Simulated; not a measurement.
**Formation enthalpy of some carbides**

Method: PBE (unnamed code, plane waves, PAW). References are measured values at room or unstated temperature, uncorrected unless marked, so that the deviations hold thermal and zero-point effects besides the level's error. The table is a random draw of 6 from 7 solids with such references.

Values in eV/atom.

| solid | reference | PBE | deviation (eV/atom) |
|---|---|---|---|
| rock-salt HfC | -1.171 | -0.918 | +0.253 |
| rock-salt TaC | -0.747 | -0.596 | +0.151 |
| hexagonal WC | -0.210 | -0.145 | +0.065 |
| Al₄C₃ (R-3m, No. 166) | -0.319 | -0.091 | +0.228 |
| rock-salt TiC | -0.956 | -0.831 | +0.125 |
| rock-salt NbC | -0.733 | -0.544 | +0.189 |

Over these 6 solids the mean deviation is +0.168 eV/atom, the mean absolute deviation 0.168 eV/atom (median 0.170 eV/atom), and the worst case rock-salt HfC at +0.253 eV/atom; the value is above the reference in 6 of 6 cases. Over all 7, from unrounded values, the mean deviation is +0.167 eV/atom and the mean absolute deviation 0.167 eV/atom (median 0.161 eV/atom).

Spin–orbit coupling is left out, also for the solids with elements from indium on (rock-salt HfC, rock-salt TaC, hexagonal WC); its size isn't shown.

Formation is from the elements' reference phases, gases as molecules.

Differences are worked out from the printed values.

The solid named is at each level's own relaxed cell; a reference phase can be a single point on another level's cell. The unnamed code's density-functional and Hartree–Fock values are scalar-relativistic unless marked +SOC, with PAW data made under PBE.

Run without spin polarisation: rock-salt TaC, hexagonal WC, Al4C3, rock-salt NbC.

Not in this set, of the carbides with a reference value in our tables and a result at some level: 13 for a reference of another kind, counted apart; 4 for no value at PBE (not run, a failed fit, an unstable or unbound cell, or a value held back for tests); 1 for sources at odds; 1 for a run that ended without the magnetic order (PBE). These can be a level's best or worst cases. At least 3 more with a reference value are held back for tests. Solids without a released value at any level aren't counted. Sums of energies from LAMMPS, tight-binding programs and other DFT programs aren't taken. Layered and molecular crystals are counted apart.

References as tabulated in Wang et al. (2021), doi:10.1038/s41598-021-94550-5.
